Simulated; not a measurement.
**AlPH+ (singlet): the correlation ladder, cc-pVDZ**

How much of the correlation energy of AlPH+ (singlet) does each wave-function method recover here?

Method: cc-pVDZ, core rule «outside noble gas», up to 10 orbitals frozen; program: unnamed code, Gaussian basis.

To be run: UHF; CCSD(T) on RHF; CCSD(T) on UHF; BCCD(T) on RHF; CISD; CCSDT(Q) on RHF; CCSDT(Q) on UHF.

27 further runs of the same task are left out: 8 for a known fault of the program, 5 that didn't finish, 14 set aside as unsound or not needed.

## 1. The geometry

The geometry is a PBE0/def2-TZVP stationary point (not a proven minimum) of the parent state, kept for this charge and spin.

3 atoms, charge 1, spin multiplicity 1.

Atoms are counted from 1 here; the program's logs count them from 0.

Bond lengths: Al1–P2 2.144 Å, Al1–H3 1.581 Å. Angles: P2–Al1–H3 180.0°.

In the tables R marks a restricted determinant and U an unrestricted one; energies count from the table's Hartree-Fock row.

## 2. UHF

File in.yaml:

```yaml
crystal:
  periodic: [false, false, false]
  atoms:
    - {symbol: Al, position_ang: [0.000000, 0.000000, 0.187600]}
    - {symbol: P, position_ang: [0.000000, 0.000000, -1.956600]}
    - {symbol: H, position_ang: [0.000000, 0.000000, 1.769000]}
basis:
  gaussian: {orbitals: cc-pVDZ}
total_charge: 1
magnetization: {spin_polarized: true, initial_magnetization: 0}
hamiltonian: {xc: hf}
output: {orbitals: {seedname: orbitals}}
```

On the command line:

```sh
$ dft run in.yaml --threads 1 --pin off --events-out ev --progress --plain --max-ram 2393MiB
```

The program printed:

```text
Functional definition: HF
  name "HF"
  cite "Fock, Z. Phys. 61, 126 (1930) doi:10.1007/BF01340294"
  parent pbe
  exchange = exact_x
  correlation = 0
416 factors; integrals over basis functions are off by at most 1.0e-3 eV
mean field evaluation 1: about -15860.3684 eV, gradient 7.2e0 eV
mean field evaluation 2: about -15860.3703 eV, gradient 7.2e0 eV
mean field evaluation 4: about -15860.9105 eV, gradient 6.5e-1 eV
mean field evaluation 8: about -15860.9182 eV, gradient 4.8e-4 eV
mean field evaluation 16: about -15862.2252 eV, gradient 7.5e-1 eV
mean field evaluation 32: about -15860.9158 eV, gradient 4.0e-3 eV
mean field -15862.23895300 eV, -582.9265297109 hartree, gradient 1.1e-5 eV, S^2 1.019668; 3 other end points of the search recorded, 0 dependent functions left out
reference -15862.23895300 eV, -582.9265297109 hartree; 14, 14 occupied and 27, 27 virtual orbitals, 416 factors
Total energy: -15862.23895300 eV, -582.9265297109 hartree
```

Wall time 1.9 s (1 thread of Intel Xeon at 2.50GHz, shared host).

From the report: ⟨S²⟩ of the determinant 1.020 (pure singlet: 0.00). The determinant is far from a pure spin state, so its energy mixes those of several spin states (harmless only where they are near-degenerate, as at dissociation).

The unrestricted solution breaks the spin symmetry, so the restricted determinant is unstable here.

## 3. CCSD(T) on RHF

Changes to in.yaml since step 2:

```diff
@@ -9,4 +9,4 @@
 total_charge: 1
-magnetization: {spin_polarized: true, initial_magnetization: 0}
-hamiltonian: {xc: hf}
-output: {orbitals: {seedname: orbitals}}
+magnetization: {spin_polarized: false}
+correlation: {method: ccsd_t, electrons: outside_noble_gas}
+output: {forces: true}
```

Same command.

The program printed:

```text
Functional definition: HF
  name "HF"
  cite "Fock, Z. Phys. 61, 126 (1930) doi:10.1007/BF01340294"
  parent pbe
  exchange = exact_x
  correlation = 0
416 factors; integrals over basis functions are off by at most 1.0e-3 eV
mean field evaluation 1: about -15860.3684 eV, gradient 1.0e1 eV
mean field evaluation 2: about -15860.3703 eV, gradient 1.0e1 eV
mean field evaluation 4: about -15860.9105 eV, gradient 9.1e-1 eV
mean field evaluation 8: about -15860.9182 eV, gradient 6.2e-4 eV
mean field evaluation 16: about -15859.9689 eV, gradient 1.1e1 eV
mean field evaluation 32: about -15856.5254 eV, gradient 5.2e-5 eV
mean field evaluation 64: about -15856.5277 eV, gradient 8.6e-2 eV
mean field -15860.91816920 eV, -582.8779918016 hartree, gradient 8.4e-7 eV, S^2 0.000000; 4 other end points of the search recorded, 0 dependent functions left out; unrestricted orbitals would lower it
unrestricted determinant -15862.23895300 eV, -582.9265297109 hartree, S^2 1.0197
10 core orbitals not correlated: weight in the atoms' cores, before any rotation towards them, 1.000 or more for the frozen orbitals, at most 0.000 for the correlated occupied ones
reference -15860.91816920 eV, -582.8779918016 hartree; 4, 4 occupied and 27, 27 virtual orbitals, 416 factors
second order -3.48165810 eV of doubles, -0.00000000 eV of singles
cycle   1  -4.11875811 eV  change   -6.4e-1 eV  update   7.7e-2
cycle   2  -4.41142675 eV  change   -2.9e-1 eV  update   3.7e-2
cycle   3  -4.45667262 eV  change   -4.5e-2 eV  update   1.9e-2
cycle   4  -4.46459913 eV  change   -7.9e-3 eV  update   1.3e-2
cycle   5  -4.47509698 eV  change   -1.0e-2 eV  update   9.5e-3
cycle   6  -4.48365485 eV  change   -8.6e-3 eV  update   5.6e-3
cycle   7  -4.48712746 eV  change   -3.5e-3 eV  update   2.8e-3
cycle   8  -4.48883960 eV  change   -1.7e-3 eV  update   1.4e-3
cycle   9  -4.48865385 eV  change    1.9e-4 eV  update   5.9e-4
cycle  10  -4.48863673 eV  change    1.7e-5 eV  update   2.4e-4
cycle  11  -4.48873328 eV  change   -9.7e-5 eV  update   9.5e-5
cycle  12  -4.48870961 eV  change    2.4e-5 eV  update   2.9e-5
cycle  13  -4.48868959 eV  change    2.0e-5 eV  update   1.2e-5
cycle  14  -4.48867547 eV  change    1.4e-5 eV  update   4.0e-6
cycle  15  -4.48867558 eV  change   -1.1e-7 eV  update   1.3e-6
perturbative correction -0.16860888 eV, -0.0061962619 hartree
the calculation of the forces begins
mean field evaluation 96: about -15860.9182 eV, gradient 8.4e-7 eV
Total energy: -15865.57545366 eV, -583.0491438486 hartree
Atom 0 at     0.000000     0.000000     0.187600 Å, force     0.000000     0.000000     3.051077 eV/Å
Atom 1 at     0.000000     0.000000    -1.956600 Å, force    -0.000000     0.000000    -2.786886 eV/Å
Atom 2 at     0.000000     0.000000     1.769000 Å, force     0.000000     0.000000    -0.264191 eV/Å
Dipole moment:    -0.000000    -0.000000     0.480170 e Å
```

Wall time 3 s (1 thread of Intel Xeon at 2.50GHz, shared host).

From the report: correlation -4.6573 eV; T1 0.017; largest double amplitude 0.22.

## 4. CCSD(T) on UHF

Changes to in.yaml since step 3:

```diff
@@ -9,3 +9,3 @@
 total_charge: 1
-magnetization: {spin_polarized: false}
+magnetization: {spin_polarized: true, initial_magnetization: 0}
 correlation: {method: ccsd_t, electrons: outside_noble_gas}
```

The command is unchanged.

The program printed:

```text
Functional definition: HF
  name "HF"
  cite "Fock, Z. Phys. 61, 126 (1930) doi:10.1007/BF01340294"
  parent pbe
  exchange = exact_x
  correlation = 0
416 factors; integrals over basis functions are off by at most 1.0e-3 eV
mean field evaluation 1: about -15860.3684 eV, gradient 7.2e0 eV
mean field evaluation 2: about -15860.3703 eV, gradient 7.2e0 eV
mean field evaluation 4: about -15860.9105 eV, gradient 6.5e-1 eV
mean field evaluation 8: about -15860.9182 eV, gradient 4.8e-4 eV
mean field evaluation 16: about -15862.2252 eV, gradient 7.5e-1 eV
mean field evaluation 32: about -15861.3423 eV, gradient 2.0e0 eV
mean field evaluation 64: about -15862.2390 eV, gradient 3.2e-5 eV
mean field evaluation 96: about -15860.1866 eV, gradient 1.2e-6 eV
mean field evaluation 128: about -15862.2371 eV, gradient 2.4e-1 eV
mean field evaluation 160: about -15862.2146 eV, gradient 8.1e-1 eV
mean field evaluation 192: about -15860.9166 eV, gradient 2.9e-1 eV
mean field evaluation 224: about -15860.1863 eV, gradient 6.7e-2 eV
mean field evaluation 256: about -15860.9182 eV, gradient 8.5e-3 eV
mean field evaluation 288: about -15860.1866 eV, gradient 5.5e-4 eV
mean field evaluation 320: about -15860.1866 eV, gradient 1.3e-2 eV
mean field evaluation 352: about -15862.2390 eV, gradient 1.8e-3 eV
mean field evaluation 384: about -15860.9179 eV, gradient 7.7e-2 eV
mean field evaluation 416: about -15860.1866 eV, gradient 1.1e-3 eV
mean field evaluation 448: about -15860.1866 eV, gradient 3.7e-4 eV
mean field -15862.23895300 eV, -582.9265297109 hartree, gradient 1.9e-6 eV, S^2 1.019668; 12 other end points of the search recorded, 0 dependent functions left out
determinant -15862.23895300 eV, -582.9265297109 hartree, with singles and doubles -15866.20610943 eV, -583.0723200208 hartree
determinant -15860.91816920 eV, -582.8779918016 hartree, with singles and doubles -15865.39280360 eV, -583.0424315827 hartree
determinant -15860.18664758 eV, -582.8511088779 hartree, with singles and doubles -15864.31603898 eV, -583.0028612127 hartree
10 core orbitals not correlated: weight in the atoms' cores, before any rotation towards them, 1.000 or more for the frozen orbitals, at most 0.000 for the correlated occupied ones
reference -15862.23895300 eV, -582.9265297109 hartree; 4, 4 occupied and 27, 27 virtual orbitals, 416 factors
second order -3.05175497 eV of doubles, -0.00000000 eV of singles
cycle   1  -3.97025627 eV  change   -3.1e-3 eV  update   5.7e-3
cycle   2  -3.97483446 eV  change   -4.6e-3 eV  update   4.8e-3
cycle   3  -3.98010250 eV  change   -5.3e-3 eV  update   3.5e-3
cycle   4  -3.98470165 eV  change   -4.6e-3 eV  update   2.3e-3
cycle   5  -3.98880830 eV  change   -4.1e-3 eV  update   7.0e-4
cycle   6  -3.98948511 eV  change   -6.8e-4 eV  update   1.7e-4
cycle   7  -3.98952045 eV  change   -3.5e-5 eV  update   7.0e-5
cycle   8  -3.98946829 eV  change    5.2e-5 eV  update   2.8e-5
cycle   9  -3.98946533 eV  change    3.0e-6 eV  update   7.6e-6
cycle  10  -3.98946730 eV  change   -2.0e-6 eV  update   3.2e-6
cycle  11  -3.98946866 eV  change   -1.4e-6 eV  update   1.5e-6
cycle  12  -3.98946841 eV  change    2.5e-7 eV  update   5.4e-7
perturbative correction -0.18109807 eV, -0.0066552313 hartree
WARN: the results are in doubt because among natural orbitals full CI differs from the method by +1.014 eV
the calculation of the forces begins
Total energy: -15866.40951948 eV, -583.0797952023 hartree
Atom 0 at     0.000000     0.000000     0.187600 Å, force     0.000000    -0.000000     3.087543 eV/Å
Atom 1 at     0.000000     0.000000    -1.956600 Å, force     0.000000    -0.000000    -2.844835 eV/Å
Atom 2 at     0.000000     0.000000     1.769000 Å, force    -0.000000    -0.000000    -0.242708 eV/Å
Dipole moment:     0.000000    -0.000000     0.548290 e Å
In doubt: among natural orbitals full CI differs from the method by +1.014 eV
```

Run time: 13 s. Hardware: 1 thread of Intel Xeon at 2.50GHz, shared host.

From the report: ⟨S²⟩ of the determinant 1.020 (pure singlet: 0.00); correlation -4.1706 eV; T1 0.017; largest double amplitude 0.18. The determinant is far from a pure spin state, so its energy mixes those of several spin states (harmless only where they are near-degenerate, as at dissociation). The program marks this result as in doubt; its last lines say why.

## 5. BCCD(T) on RHF

Changes to in.yaml since step 4:

```diff
@@ -9,4 +9,3 @@
 total_charge: 1
-magnetization: {spin_polarized: true, initial_magnetization: 0}
-correlation: {method: ccsd_t, electrons: outside_noble_gas}
-output: {forces: true}
+magnetization: {spin_polarized: false}
+correlation: {method: bccd_t, electrons: outside_noble_gas}
```

The command is unchanged.

The program printed:

```text
Functional definition: HF
  name "HF"
  cite "Fock, Z. Phys. 61, 126 (1930) doi:10.1007/BF01340294"
  parent pbe
  exchange = exact_x
  correlation = 0
416 factors; integrals over basis functions are off by at most 1.0e-3 eV
mean field evaluation 1: about -15860.3684 eV, gradient 1.0e1 eV
mean field evaluation 2: about -15860.3703 eV, gradient 1.0e1 eV
mean field evaluation 4: about -15860.9105 eV, gradient 9.1e-1 eV
mean field evaluation 8: about -15860.9182 eV, gradient 6.2e-4 eV
mean field evaluation 16: about -15859.9689 eV, gradient 1.1e1 eV
mean field evaluation 32: about -15856.5254 eV, gradient 5.2e-5 eV
mean field evaluation 64: about -15856.5277 eV, gradient 8.6e-2 eV
mean field -15860.91816920 eV, -582.8779918016 hartree, gradient 8.4e-7 eV, S^2 0.000000; 4 other end points of the search recorded, 0 dependent functions left out; unrestricted orbitals would lower it
unrestricted determinant -15862.23895300 eV, -582.9265297109 hartree, S^2 1.0197
10 core orbitals not correlated: weight in the atoms' cores, before any rotation towards them, 1.000 or more for the frozen orbitals, at most 0.000 for the correlated occupied ones
reference -15860.91816920 eV, -582.8779918016 hartree; 4, 4 occupied and 27, 27 virtual orbitals, 416 factors
second order -3.48165810 eV of doubles, -0.00000000 eV of singles
cycle   1  -4.13184625 eV  change   -6.5e-1 eV  update   7.7e-2
cycle   2  -4.40802319 eV  change   -2.8e-1 eV  update   3.7e-2
cycle   3  -4.44966994 eV  change   -4.2e-2 eV  update   1.9e-2
cycle   4  -4.45521578 eV  change   -5.5e-3 eV  update   1.3e-2
cycle   5  -4.46863142 eV  change   -1.3e-2 eV  update   9.5e-3
cycle   6  -4.47627644 eV  change   -7.6e-3 eV  update   5.6e-3
cycle   7  -4.48059416 eV  change   -4.3e-3 eV  update   2.7e-3
cycle   8  -4.48232127 eV  change   -1.7e-3 eV  update   1.3e-3
cycle   9  -4.48175651 eV  change    5.6e-4 eV  update   5.4e-4
cycle  10  -4.48179765 eV  change   -4.1e-5 eV  update   2.1e-4
cycle  11  -4.48183999 eV  change   -4.2e-5 eV  update   8.6e-5
cycle  12  -4.48181286 eV  change    2.7e-5 eV  update   2.9e-5
cycle  13  -4.48180749 eV  change    5.4e-6 eV  update   1.2e-5
cycle  14  -4.48179329 eV  change    1.4e-5 eV  update   5.0e-6
cycle  15  -4.48179269 eV  change    6.0e-7 eV  update   1.7e-6
perturbative correction -0.17376634 eV, -0.0063857953 hartree
Total energy: -15865.57372823 eV, -583.0490804403 hartree
```

It took 3 s on 1 thread of Intel Xeon at 2.50GHz, shared host.

From the report: correlation -4.6556 eV; largest double amplitude 0.22.

[end of part 1 of 2]
